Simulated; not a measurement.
# H2S (singlet): one geometry, many settings at angle H2–S1–H3 = 125.3°

What do other methods and options give for H2S (singlet) at this geometry, and how long do they take?

Method: the settings change from run to run; program: unnamed code, Gaussian basis.

14 further runs of the same task are left out: 11 that didn't finish, 3 set aside as unsound or not needed. Runs told in other sessions of the task aren't counted.

## Step 1: The geometry

The geometry derives from a PBE0/def2-TZVP stationary point (not a proven minimum). One angle is set to the value named; bond lengths are kept.

3 atoms, charge 0, spin multiplicity 1.

Atoms are counted from 1 here; the program's logs count them from 0.

Bond lengths: S1–H2 1.341 Å, S1–H3 1.341 Å. Angles: H2–S1–H3 125.3°.

Geometry (Å):

```xyz
3

S     0.0000   -0.0364    0.0000
H     0.0000    0.5797   -1.1913
H     0.0000    0.5797    1.1913
```

## Step 2: CCSD on RHF/x2c-TZVPPall

File in.yaml:

```yaml
crystal:
  periodic: [false, false, false]
  atoms:
    - {symbol: S, position_ang: [0.000000, -0.036447, 0.000000]}
    - {symbol: H, position_ang: [0.000000, 0.579733, -1.191270]}
    - {symbol: H, position_ang: [0.000000, 0.579729, 1.191272]}
basis:
  gaussian: {orbitals: x2c-TZVPPall}
magnetization: {spin_polarized: false}
correlation: {method: ccsd, electrons: outside_noble_gas}
accuracy: high
scf: {lower_state_search: light}
```

The run is started by

```console
$ dft run in.yaml --threads 1 --pin off --events-out ev --progress --plain --max-ram 2393MiB
```

Log (excerpt; [...] marks lines left out):

```text
Functional definition: HF
  name "HF"
  cite "Fock, Z. Phys. 61, 126 (1930) doi:10.1007/BF01340294"
  parent pbe
[...]
1044 factors; integrals over basis functions are off by at most 3.7e-9 eV
[...]
mean field -10878.06970805 eV, -399.7616883502 hartree, gradient 8.2e-8 eV, S^2 0.000000; 0 other end points of the search recorded, 0 dependent functions left out
5 core orbitals not correlated: weight in the atoms' cores, before any rotation towards them, 1.000 or more for the frozen orbitals, at most 0.000 for the correlated occupied ones
reference -10878.06970805 eV, -399.7616883502 hartree; 4, 4 occupied and 61, 61 virtual orbitals, 1044 factors
second order -5.21287227 eV of doubles, -0.00000000 eV of singles
cycle   1  -5.69756670 eV  change   -4.8e-1 eV  update   4.9e-2
[...]
cycle  19  -5.88078723 eV  change  -1.7e-10 eV  update  5.1e-10
Total energy: -10883.95049528 eV, -399.9778032949 hartree
Relativity: scalar
```

Wall time 1.4 s (1 thread of INTEL XEON PLATINUM 8581C at 2.10GHz, shared host).

From the report: correlation -5.8808 eV; T1 0.010; largest double amplitude 0.05.

## Step 3: BCCD(T)/cc-pVDZ

Changes to in.yaml since step 2:

```diff
@@ -7,6 +7,6 @@
 basis:
-  gaussian: {orbitals: x2c-TZVPPall}
+  gaussian: {orbitals: cc-pVDZ}
 magnetization: {spin_polarized: false}
-correlation: {method: ccsd, electrons: outside_noble_gas}
+hamiltonian: {xc: {name: B3LYP}}
+correlation: {method: bccd_t, electrons: outside_noble_gas}
 accuracy: high
-scf: {lower_state_search: light}
```

Same command.

Log (excerpt; [...] marks lines left out):

```text
Functional definition: B3LYP
  name "B3LYP"
  cite "Stephens, Devlin, Chabalowski & Frisch, J. Phys. Chem. 98, 11623 (1994) doi:10.1021/j100096a001"
  cite "Becke, Phys. Rev. A 38, 3098 (1988) doi:10.1103/PhysRevA.38.3098"
  cite "Lee, Yang & Parr, Phys. Rev. B 37, 785 (1988) doi:10.1103/PhysRevB.37.785"
  cite "Vosko, Wilk & Nusair, Can. J. Phys. 58, 1200 (1980) doi:10.1139/p80-159"
[...]
550 factors; integrals over basis functions are off by at most 3.0e-9 eV
[...]
mean field -10867.76236734 eV, -399.3829005660 hartree, gradient 2.1e-8 eV, S^2 0.000000; 0 other end points of the search recorded, 0 dependent functions left out
5 core orbitals not correlated: weight in the atoms' cores, before any rotation towards them, 1.000 or more for the frozen orbitals, at most 0.000 for the correlated occupied ones
reference -10848.14316778 eV, -398.6619082803 hartree; 4, 4 occupied and 19, 19 virtual orbitals, 550 factors
second order -4.02764721 eV of doubles, -0.06767818 eV of singles
cycle   1  -4.50362296 eV  change   -4.1e-1 eV  update   4.2e-2
[...]
cycle  19  -4.64313263 eV  change  -7.5e-11 eV  update  3.4e-10
perturbative correction -0.09312908 eV, -0.0034224306 hartree
Total energy: -10852.87942949 eV, -398.8359626877 hartree
```

Run time: 0.72 s. Hardware: 1 thread of INTEL XEON PLATINUM 8581C at 2.10GHz, shared host.

From the report: correlation -4.7363 eV; largest double amplitude 0.04.

## Step 4: CCSD/STO-3G

File in.yaml:

```yaml
crystal:
  periodic: [false, false, false]
  atoms:
    - {symbol: S, position_ang: [0.000000, -0.036447, 0.000000]}
    - {symbol: H, position_ang: [0.000000, 0.579733, -1.191270]}
    - {symbol: H, position_ang: [0.000000, 0.579729, 1.191272]}
basis:
  gaussian: {orbitals: STO-3G}
magnetization: {spin_polarized: true, initial_magnetization: 0}
hamiltonian: {xc: {name: PBE0}}
correlation: {method: ccsd, electrons: all}
scf: {omitted_lower_state_checks: [cluster_reference]}
output: {forces: true}
```

The command is unchanged.

Log (excerpt; [...] marks lines left out):

```text
Functional definition: PBE0
  name "PBE0"
  cite "Adamo & Barone, J. Chem. Phys. 110, 6158 (1999) doi:10.1063/1.478522"
  cite "Perdew, Burke & Ernzerhof, Phys. Rev. Lett. 77, 3865 (1996) doi:10.1103/PhysRevLett.77.3865"
  parent pbe
[...]
115 factors; integrals over basis functions are off by at most 3.1e-5 eV
[...]
mean field -10742.40410345 eV, -394.7760693389 hartree, gradient 1.7e-6 eV, S^2 0.000000; 0 other end points of the search recorded, 0 dependent functions left out
reference -10728.54821096 eV, -394.2668746817 hartree; 9, 9 occupied and 2, 2 virtual orbitals, 115 factors
second order -0.80723685 eV of doubles, -0.03390720 eV of singles
cycle   1  -1.09547132 eV  change   -2.5e-1 eV  update   4.3e-2
[...]
cycle   8  -1.24380148 eV  change    1.3e-6 eV  update   4.5e-7
[...]
Total energy: -10729.79201245 eV, -394.3125835431 hartree
Atom 0 at     0.000000    -0.036447     0.000000 Å, force    -0.000000    -5.587841    -0.000009 eV/Å
Atom 1 at     0.000000     0.579733    -1.191270 Å, force     0.000000     2.793919     0.476600 eV/Å
Atom 2 at     0.000000     0.579729     1.191272 Å, force    -0.000000     2.793921    -0.476590 eV/Å
Dipole moment:    -0.000000     0.291959     0.000000 e Å
Checks for a lower state left out: cluster_reference
```

Run time: 0.42 s. Hardware: 1 thread of INTEL XEON PLATINUM 8581C at 2.10GHz, shared host.

From the report: ⟨S²⟩ of the determinant 0.000 (pure singlet: 0.00); correlation -1.2438 eV; T1 0.005; largest double amplitude 0.07. The orbitals are Kohn-Sham ones, so correlation energy and T1 don't compare with those on Hartree-Fock orbitals.

## Step 5: NEVPT2(2,8)/cc-pVDZ

File in.yaml:

```yaml
crystal:
  periodic: [false, false, false]
  atoms:
    - {symbol: S, position_ang: [0.000000, -0.036447, 0.000000]}
    - {symbol: H, position_ang: [0.000000, 0.579733, -1.191270]}
    - {symbol: H, position_ang: [0.000000, 0.579729, 1.191272]}
basis:
  gaussian: {orbitals: cc-pVDZ}
correlation: {method: sc_nevpt2, electrons: outside_noble_gas, active_space: {window: {electrons: 2, orbitals: 8}}}
scf: {lower_state_search: off}
```

Launched as before.

Log (excerpt; [...] marks lines left out):

```text
Functional definition: HF
  name "HF"
  cite "Fock, Z. Phys. 61, 126 (1930) doi:10.1007/BF01340294"
  parent pbe
[...]
282 factors; integrals over basis functions are off by at most 1.5e-3 eV
[...]
mean field -10848.27625620 eV, -398.6667991895 hartree, gradient 2.0e-6 eV, S^2 0.000000; 0 other end points of the search recorded, 0 dependent functions left out
reference -10848.27625620 eV, -398.6667991895 hartree; 9, 9 occupied and 19, 19 virtual orbitals, 282 factors
state -10848.84662071 eV, -398.6877596988 hartree
state -10848.84662071 eV, -398.6877596988 hartree; corrected -10851.95776782 eV, -398.8020922460 hartree
WARN: 1 active orbitals are nearly empty or full. The corrections depend on them more than the energy does, and are more stable in an active space without them
Total energy: -10851.95776782 eV, -398.8020922460 hartree
Checks for a lower state left out: stability, starts, cluster_reference, orbital_swaps, neighbouring_geometries, increment
```

It took 0.93 s on 1 thread of INTEL XEON PLATINUM 8581C at 2.10GHz, shared host.

From the report: 40 determinants; active occupations 1.97, 0.01, 0.01, 0.00, 0.00, 0.00, 0.00, 0.00. The report marks this result as in doubt.

## Step 6: CCSDT(Q) on RHF/6-31++G**

File in.yaml:

```yaml
crystal:
  periodic: [false, false, false]
  atoms:
    - {symbol: S, position_ang: [0.000000, -0.036447, 0.000000]}
    - {symbol: H, position_ang: [0.000000, 0.579733, -1.191270]}
    - {symbol: H, position_ang: [0.000000, 0.579729, 1.191272]}
basis:
  gaussian: {orbitals: "6-31++G**"}
magnetization: {spin_polarized: false}
correlation: {method: ccsdt_q, electrons: valence}
output: {forces: true}
```

Launched as before.

Log (excerpt; [...] marks lines left out):

```text
Functional definition: HF
  name "HF"
  cite "Fock, Z. Phys. 61, 126 (1930) doi:10.1007/BF01340294"
  parent pbe
[...]
559 factors; integrals over basis functions are off by at most 1.7e-7 eV
[...]
mean field -10847.76104861 eV, -398.6478656599 hartree, gradient 1.1e-6 eV, S^2 0.000000; 0 other end points of the search recorded, 0 dependent functions left out
5 core orbitals not correlated: weight in the atoms' cores, before any rotation towards them, 1.000 or more for the frozen orbitals, at most 0.000 for the correlated occupied ones
reference -10847.76104861 eV, -398.6478656599 hartree; 4, 4 occupied and 26, 26 virtual orbitals, 559 factors
second order -3.71237299 eV of doubles, -0.00000000 eV of singles
cycle   1  -4.15253714 eV  change   -4.4e-1 eV  update   5.0e-2
[...]
cycle  13  -4.41130030 eV  change   -7.2e-7 eV  update   1.8e-7
perturbative correction -0.00435761 eV, -0.0001601393 hartree
[...]
Total energy: -10852.17670652 eV, -398.8101380951 hartree
Atom 0 at     0.000000    -0.036447     0.000000 Å, force     0.000000    -3.168925    -0.000005 eV/Å
Atom 1 at     0.000000     0.579733    -1.191270 Å, force    -0.000000     1.584461     0.976160 eV/Å
Atom 2 at     0.000000     0.579729     1.191272 Å, force    -0.000000     1.584464    -0.976154 eV/Å
Dipole moment:    -0.000000     0.313577     0.000001 e Å
```

Wall time 8 s (1 thread of INTEL XEON PLATINUM 8581C at 2.10GHz, shared host); peak memory 0.31 GiB.

From the report: correlation -4.4157 eV; T1 0.007; largest double amplitude 0.05.

## Step 7: The runs in one table

Where basis and cores are those of an earlier FCI/cc-pVDZ run (-10852.9500 eV), and the records show the same count of frozen orbitals and kind of state, the miss against it is given; a blank cell means that this couldn't be shown. † marks a result that the program doubts.

```
                              level         correlated  functions  energy (eV)  from FCI (meV)    time
           CCSD on RHF/x2c-TZVPPall  outside noble gas         70  -10883.9505                   1.4 s
BCCD(T)/cc-pVDZ (on B3LYP orbitals)  outside noble gas         28  -10852.8794            70.6  0.72 s
     CCSD/STO-3G (on PBE0 orbitals)                all         11  -10729.7920                  0.42 s
              NEVPT2(2,8)/cc-pVDZ †  outside noble gas         28  -10851.9578           992.2  0.93 s
          CCSDT(Q) on RHF/6-31++G**            valence         35  -10852.1767                     8 s
```

## Step 8: Summary of results

```
quantity                                   value
    runs                                       5
quickest  CCSD/STO-3G (on PBE0 orbitals), 0.42 s
 slowest          CCSDT(Q) on RHF/6-31++G**, 8 s
```

What this shows: Total energies in different bases, with other cores or another treatment of relativity can't be set against each other. CCSDT(Q) on RHF/6-31++G** took 19 times as long as CCSD/STO-3G (on PBE0 orbitals); the jobs differ in more than the method. Among the correlated runs with a miss given, it spans +71 to +992 meV. Cores frozen from Kohn-Sham orbitals shift the total energy.

Hardware used for the timed runs behind this: one thread of Intel Xeon Platinum 8581C. The machines were shared with other jobs. The program was a development build.
